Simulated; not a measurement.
# CoPt, first-principles data

CoPt:
```xyz
2
Lattice="2.6933 0.0000 0.0000 0.0000 2.6933 0.0000 0.0000 0.0000 3.7266" Properties=species:S:1:pos:R:3 pbc="T T T"
Co     0.0000     0.0000     0.0000
Pt     1.3467     1.3467     1.8633
```
The run is spin-polarised; directions of the spins, atom by atom: ↑ ↑.

Space group P4/mmm (No. 123), L1₀ or tetragonal B2; conventional cell a = 2.6933 Å, b = 2.6933 Å, c = 3.7266 Å, α = 90.00°, β = 90.00°, γ = 90.00°.

Method: the unnamed program at the PBE level (PAW). Geometry: relaxed at this level of theory. Other levels are named where they apply.

Cell and energy:

```json
{
  "volume_per_atom": "13.52 Å³",
  "density": "15.60 g/cm³",
  "Formation energy from the elements (no fitted shifts)": "-0.088 eV/atom"
}
```

Electronic structure:

```json
{
 "electronic_character": "metallic (no gap)",
 "Density of states at the Fermi level": "0.96 states/eV per atom (mean over ±0.08 eV)"
}
```

Magnetism:

```json
{
 "magnetic_order": "ferromagnetic",
 "net_moment": "1.13 μB per atom"
}
```

Mechanics:

```json
{
 "Bulk modulus (Birch–Murnaghan fit)": "217 GPa",
 "Pressure derivative B′": "5.2"
}
```

Measured values beside these (the calculation is for a static lattice, so differences also hold thermal and zero-point effects unless the basis says static lattice):

```tsv
quantity	measured	PBE	basis and source
c (Å)	3.707	3.727	temperature not stated; as given in S Karoui, H Amara, B Legrand et al., Journal of Physics Condensed Matter (2013), arXiv:1204.5845
```

The cell was relaxed with PBE under the symmetry of its start. Magnetic state: ferromagnetic, chosen from 5 collinear starts compared on coarse meshes (ties went to the first, and starts can fall back to one state), not a proven ground state. Textbook magnetic order: ferromagnetic. Axis ratios of metals converge slowly with the k-mesh, so a and c are less sure than the volume. The references are the lowest solids computed at this level, not always the standard phases. Scalar-relativistic: spin–orbit coupling is off unless named, which matters more the heavier the elements.

Potentials: the earlier of the program's two PAW sets.
